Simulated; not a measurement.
# Al₂NH (singlet): correlated methods under varied settings at a displaced geometry (v1), part 2 of 2

Gaussian basis; the settings change from run to run.

### 7 BCCD(T) on UHF/cc-pVDZ

in.yaml

```yaml
crystal:
  periodic: [false, false, false]
  atoms:
    - {symbol: Al, position_ang: [0.002337, -0.001845, -3.108379]}
    - {symbol: Al, position_ang: [0.001504, -0.017987, -0.370134]}
    - {symbol: N, position_ang: [0.049468, 0.041323, 1.224348]}
    - {symbol: H, position_ang: [-0.053309, -0.021491, 2.254165]}
basis:
  gaussian: {orbitals: cc-pVDZ, point_charges: [{charge: -0.50, position_ang: [2.638, 0.882, -0.469]}]}
magnetization: {spin_polarized: true, initial_magnetization: 0}
correlation: {method: bccd_t, electrons: outside_noble_gas, diis_vectors: 1}
output: {forces: true}
```

Started as:

```bash
$ dft run in.yaml --threads 1 --pin off --events-out ev --progress --plain --max-ram 2393MiB
```

What it wrote:

```text
Functional definition: HF
  name "HF"
  cite "Fock, Z. Phys. 61, 126 (1930) doi:10.1007/BF01340294"
  parent pbe
  exchange = exact_x
  correlation = 0
544 factors; integrals over basis functions are off by at most 1.5e-3 eV
mean field evaluation 1: about -14653.1090 eV, gradient 3.7e1 eV
mean field evaluation 2: about -14653.1110 eV, gradient 3.7e1 eV
mean field evaluation 4: about -14659.4228 eV, gradient 1.3e1 eV
mean field evaluation 8: about -14661.4151 eV, gradient 2.3e-1 eV
mean field evaluation 16: about -14661.4321 eV, gradient 2.6e-1 eV
mean field evaluation 32: about -14661.4440 eV, gradient 1.4e-1 eV
mean field evaluation 64: about -14661.4282 eV, gradient 6.7e-1 eV
mean field evaluation 96: about -14661.1347 eV, gradient 1.7e0 eV
mean field evaluation 128: about -14661.4031 eV, gradient 1.3e0 eV
mean field evaluation 160: about -14660.1527 eV, gradient 3.5e0 eV
mean field evaluation 192: about -14660.7807 eV, gradient 3.9e-1 eV
mean field evaluation 224: about -14659.4828 eV, gradient 4.3e0 eV
mean field evaluation 256: about -14660.9379 eV, gradient 2.4e-1 eV
mean field evaluation 288: about -14660.6015 eV, gradient 1.5e0 eV
mean field evaluation 320: about -14661.2083 eV, gradient 1.1e0 eV
mean field evaluation 352: about -14661.3321 eV, gradient 1.2e0 eV
mean field evaluation 384: about -14661.4189 eV, gradient 1.7e-1 eV
mean field evaluation 416: about -14661.0006 eV, gradient 6.9e-3 eV
mean field evaluation 448: about -14659.8752 eV, gradient 7.7e-1 eV
mean field evaluation 480: about -14659.5140 eV, gradient 3.9e-2 eV
mean field evaluation 512: about -14660.2954 eV, gradient 1.0e0 eV
mean field -14661.44919602 eV, -538.7983200665 hartree, gradient 2.4e-6 eV, S^2 0.287279; 22 other end points of the search recorded, 0 dependent functions left out
determinant -14661.44919602 eV, -538.7983200665 hartree, with singles and doubles -14669.55710577 eV, -539.0962802541 hartree
determinant -14661.00062718 eV, -538.7818354658 hartree, with singles and doubles -14667.99088721 eV, -539.0387227835 hartree
determinant -14660.64262988 eV, -538.7686793075 hartree, with singles and doubles -14667.54692515 eV, -539.0224074790 hartree
determinant -14660.62825657 eV, -538.7681510983 hartree, with singles and doubles -14667.54125569 eV, -539.0221991300 hartree
determinant -14660.27433781 eV, -538.7551448236 hartree, with singles and doubles -14667.99918490 eV, -539.0390277183 hartree
determinant -14659.81792481 eV, -538.7383719554 hartree, with singles and doubles -14667.62088232 eV, -539.0251253547 hartree
determinant -14659.51397247 eV, -538.7272019128 hartree, with singles and doubles -14667.31361710 eV, -539.0138335661 hartree
determinant -14658.92434660 eV, -538.7055335616 hartree, with singles and doubles -14665.75761995 eV, -538.9566517257 hartree
11 core orbitals not correlated: weight in the atoms' cores, before any rotation towards them, 1.000 or more for the frozen orbitals, at most 0.000 for the correlated occupied ones
reference -14661.44919602 eV, -538.7983200665 hartree; 6, 6 occupied and 38, 38 virtual orbitals, 544 factors
second order -7.34248528 eV of doubles, -0.00000000 eV of singles
cycle   1  -8.08852658 eV  change    1.9e-2 eV  update   4.6e-2
cycle   2  -8.12198361 eV  change   -3.3e-2 eV  update   2.5e-2
cycle   3  -8.12185756 eV  change    1.3e-4 eV  update   1.9e-2
cycle   4  -8.12023376 eV  change    1.6e-3 eV  update   1.6e-2
cycle   5  -8.12703833 eV  change   -6.8e-3 eV  update   1.4e-2
cycle   6  -8.12354966 eV  change    3.5e-3 eV  update   1.2e-2
cycle   7  -8.12641778 eV  change   -2.9e-3 eV  update   1.0e-2
cycle   8  -8.12605388 eV  change    3.6e-4 eV  update   8.8e-3
cycle   9  -8.12980745 eV  change   -3.8e-3 eV  update   7.7e-3
cycle  10  -8.12727269 eV  change    2.5e-3 eV  update   6.8e-3
cycle  11  -8.12848755 eV  change   -1.2e-3 eV  update   5.9e-3
cycle  12  -8.12766121 eV  change    8.3e-4 eV  update   5.2e-3
cycle  13  -8.12939001 eV  change   -1.7e-3 eV  update   4.6e-3
cycle  14  -8.12788112 eV  change    1.5e-3 eV  update   4.1e-3
cycle  15  -8.12838909 eV  change   -5.1e-4 eV  update   3.5e-3
cycle  16  -8.12762876 eV  change    7.6e-4 eV  update   3.1e-3
cycle  17  -8.12851999 eV  change   -8.9e-4 eV  update   2.7e-3
cycle  18  -8.12761874 eV  change    9.0e-4 eV  update   2.5e-3
cycle  19  -8.12784245 eV  change   -2.2e-4 eV  update   2.1e-3
cycle  20  -8.12727232 eV  change    5.7e-4 eV  update   1.9e-3
cycle  21  -8.12777457 eV  change   -5.0e-4 eV  update   1.7e-3
cycle  22  -8.12723417 eV  change    5.4e-4 eV  update   1.5e-3
cycle  23  -8.12733760 eV  change   -1.0e-4 eV  update   1.3e-3
cycle  24  -8.12694296 eV  change    3.9e-4 eV  update   1.2e-3
cycle  25  -8.12724214 eV  change   -3.0e-4 eV  update   1.0e-3
cycle  26  -8.12691802 eV  change    3.2e-4 eV  update   9.1e-4
cycle  27  -8.12696761 eV  change   -5.0e-5 eV  update   7.9e-4
cycle  28  -8.12670546 eV  change    2.6e-4 eV  update   7.0e-4
cycle  29  -8.12688822 eV  change   -1.8e-4 eV  update   6.1e-4
cycle  30  -8.12669425 eV  change    1.9e-4 eV  update   5.5e-4
cycle  31  -8.12671883 eV  change   -2.5e-5 eV  update   4.8e-4
cycle  32  -8.12654824 eV  change    1.7e-4 eV  update   4.3e-4
cycle  33  -8.12666169 eV  change   -1.1e-4 eV  update   3.7e-4
cycle  34  -8.12654561 eV  change    1.2e-4 eV  update   3.4e-4
cycle  35  -8.12655823 eV  change   -1.3e-5 eV  update   2.9e-4
cycle  36  -8.12644865 eV  change    1.1e-4 eV  update   2.6e-4
cycle  37  -8.12651944 eV  change   -7.1e-5 eV  update   2.3e-4
cycle  38  -8.12645015 eV  change    6.9e-5 eV  update   2.1e-4
cycle  39  -8.12645682 eV  change   -6.7e-6 eV  update   1.8e-4
cycle  40  -8.12638679 eV  change    7.0e-5 eV  update   1.6e-4
cycle  41  -8.12643121 eV  change   -4.4e-5 eV  update   1.4e-4
cycle  42  -8.12638964 eV  change    4.2e-5 eV  update   1.3e-4
cycle  43  -8.12639315 eV  change   -3.5e-6 eV  update   1.1e-4
cycle  44  -8.12634929 eV  change    4.4e-5 eV  update   9.7e-5
cycle  45  -8.12637665 eV  change   -2.7e-5 eV  update   8.5e-5
cycle  46  -8.12635182 eV  change    2.5e-5 eV  update   7.7e-5
cycle  47  -8.12635385 eV  change   -2.0e-6 eV  update   6.6e-5
cycle  48  -8.12632663 eV  change    2.7e-5 eV  update   5.9e-5
cycle  49  -8.12634346 eV  change   -1.7e-5 eV  update   5.2e-5
cycle  50  -8.12632870 eV  change    1.5e-5 eV  update   4.7e-5
cycle  51  -8.12632962 eV  change   -9.3e-7 eV  update   4.0e-5
cycle  52  -8.12631268 eV  change    1.7e-5 eV  update   3.6e-5
cycle  53  -8.12632293 eV  change   -1.0e-5 eV  update   3.2e-5
cycle  54  -8.12631436 eV  change    8.6e-6 eV  update   2.9e-5
cycle  55  -8.12631501 eV  change   -6.5e-7 eV  update   2.5e-5
cycle  56  -8.12630411 eV  change    1.1e-5 eV  update   2.2e-5
cycle  57  -8.12631036 eV  change   -6.3e-6 eV  update   1.9e-5
cycle  58  -8.12630530 eV  change    5.1e-6 eV  update   1.7e-5
cycle  59  -8.12630561 eV  change   -3.1e-7 eV  update   1.5e-5
cycle  60  -8.12629890 eV  change    6.7e-6 eV  update   1.4e-5
cycle  61  -8.12630286 eV  change   -4.0e-6 eV  update   1.2e-5
cycle  62  -8.12629973 eV  change    3.1e-6 eV  update   1.1e-5
cycle  63  -8.12630000 eV  change   -2.7e-7 eV  update   9.3e-6
cycle  64  -8.12629580 eV  change    4.2e-6 eV  update   8.3e-6
cycle  65  -8.12629821 eV  change   -2.4e-6 eV  update   7.3e-6
cycle  66  -8.12629629 eV  change    1.9e-6 eV  update   6.5e-6
cycle  67  -8.12629649 eV  change   -1.9e-7 eV  update   5.7e-6
cycle  68  -8.12629389 eV  change    2.6e-6 eV  update   5.1e-6
cycle  69  -8.12629535 eV  change   -1.5e-6 eV  update   4.5e-6
cycle  70  -8.12629427 eV  change    1.1e-6 eV  update   4.0e-6
cycle  71  -8.12629435 eV  change   -8.5e-8 eV  update   3.5e-6
cycle  72  -8.12629274 eV  change    1.6e-6 eV  update   3.1e-6
cycle  73  -8.12629365 eV  change   -9.1e-7 eV  update   2.8e-6
cycle  74  -8.12629288 eV  change    7.7e-7 eV  update   2.5e-6
cycle  75  -8.12629292 eV  change   -4.6e-8 eV  update   2.2e-6
cycle  76  -8.12629202 eV  change    9.0e-7 eV  update   1.9e-6
cycle  77  -8.12629247 eV  change   -4.5e-7 eV  update   1.7e-6
cycle  78  -8.12629215 eV  change    3.2e-7 eV  update   1.5e-6
cycle  79  -8.12629226 eV  change   -1.1e-7 eV  update   1.3e-6
cycle  80  -8.12629165 eV  change    6.0e-7 eV  update   1.2e-6
cycle  81  -8.12629200 eV  change   -3.4e-7 eV  update   1.1e-6
cycle  82  -8.12629171 eV  change    2.9e-7 eV  update   9.4e-7
cycle  83  -8.12629160 eV  change    1.0e-7 eV  update   8.3e-7
cycle  84  -8.12629133 eV  change    2.8e-7 eV  update   7.4e-7
cycle  85  -8.12629144 eV  change   -1.2e-7 eV  update   6.6e-7
cycle  86  -8.12629126 eV  change    1.8e-7 eV  update   5.9e-7
cycle  87  -8.12629128 eV  change   -2.0e-8 eV  update   5.2e-7
cycle  88  -8.12629107 eV  change    2.1e-7 eV  update   4.7e-7
cycle  89  -8.12629114 eV  change   -7.4e-8 eV  update   4.2e-7
cycle  90  -8.12629112 eV  change    2.0e-8 eV  update   3.7e-7
cycle  91  -8.12629109 eV  change    3.0e-8 eV  update   3.4e-7
cycle  92  -8.12629102 eV  change    7.9e-8 eV  update   3.0e-7
cycle  93  -8.12629100 eV  change    1.9e-8 eV  update   2.7e-7
cycle  94  -8.12629100 eV  change  -5.3e-11 eV  update   2.4e-7
cycle  95  -8.12629098 eV  change    2.1e-8 eV  update   2.2e-7
cycle  96  -8.12629097 eV  change    3.3e-9 eV  update   1.9e-7
cycle  97  -8.12629091 eV  change    5.9e-8 eV  update   1.7e-7
cycle   1  -8.12629051 eV  update   2.1e-7
cycle   2  -8.12629050 eV  change    6.5e-9 eV  update   1.4e-7
cycle   3  -8.12629044 eV  change    6.2e-8 eV  update   1.2e-7
cycle   4  -8.12629043 eV  change    7.4e-9 eV  update   1.0e-7
cycle   5  -8.12629042 eV  change    1.7e-8 eV  update   9.2e-8
cycle   6  -8.12629040 eV  change    1.4e-8 eV  update   8.2e-8
cycle   7  -8.12629040 eV  change    4.3e-9 eV  update   7.3e-8
cycle   8  -8.12629039 eV  change    1.1e-8 eV  update   6.5e-8
cycle   9  -8.12629039 eV  change    1.2e-9 eV  update   5.8e-8
cycle  10  -8.12629037 eV  change    1.3e-8 eV  update   5.2e-8
cycle  11  -8.12629038 eV  change   -2.9e-9 eV  update   4.7e-8
perturbative correction -0.43718358 eV, -0.0160662003 hartree
the calculation of the forces begins
mean field evaluation 544: about -14661.4492 eV, gradient 2.4e-6 eV
Total energy: -14670.01266998 eV, -539.1130219299 hartree
Atom 0 at     0.002337    -0.001845    -3.108379 Å, force     0.100921     0.034654     0.220938 eV/Å
Atom 1 at     0.001504    -0.017987    -0.370134 Å, force     0.418185     0.068952    -3.520604 eV/Å
Atom 2 at     0.049468     0.041323     1.224348 Å, force    -0.427286    -0.130348     4.699968 eV/Å
Atom 3 at    -0.053309    -0.021491     2.254165 Å, force     0.191327     0.127631    -1.129088 eV/Å
Dipole moment:     0.251082     0.064556    -0.554035 e Å
```

Wall time 1.7 min (1 thread of Intel Xeon at 2.50GHz, shared host); peak memory 0.29 GiB.

From the report: ⟨S²⟩ of the determinant 0.287 (pure singlet: 0.00); correlation -8.5635 eV; largest double amplitude 0.07.

### 8 The runs in one table

| level | correlated | functions | energy (eV) | time |
| --- | --- | --- | --- | --- |
| CCSD(T)/cc-pVDZ (on B3LYP orbitals) | outside noble gas | 55 | -14669.7787 | 4 s |
| BCCD on RHF/6-31++G** | valence | 71 | -14668.8006 | 12 s |
| HF/cc-pVDZ |  | 55 | -14661.1835 | 0.97 s |
| CCSD/cc-pVDZ (on PBE0 orbitals) | outside noble gas | 55 | -14669.3399 | 9 s |
| CCSD(T) on RHF/cc-pVDZ | all | 55 | -14670.2048 | 22 s |
| BCCD(T) on UHF/cc-pVDZ (beside a point charge) | outside noble gas | 55 | -14670.0127 | 1.7 min |

### 9 Results

What follows sums up all 2 parts.

| quantity | value |
| --- | --- |
| runs | 6 |
| quickest | HF/cc-pVDZ, 0.97 s |
| slowest | BCCD(T) on UHF/cc-pVDZ (beside a point charge), 1.7 min |

**Reading.** Total energies in different bases, with other cores or another treatment of relativity can't be set against each other. BCCD(T) on UHF/cc-pVDZ (beside a point charge) took 108 times as long as HF/cc-pVDZ; the jobs differ in more than the method.
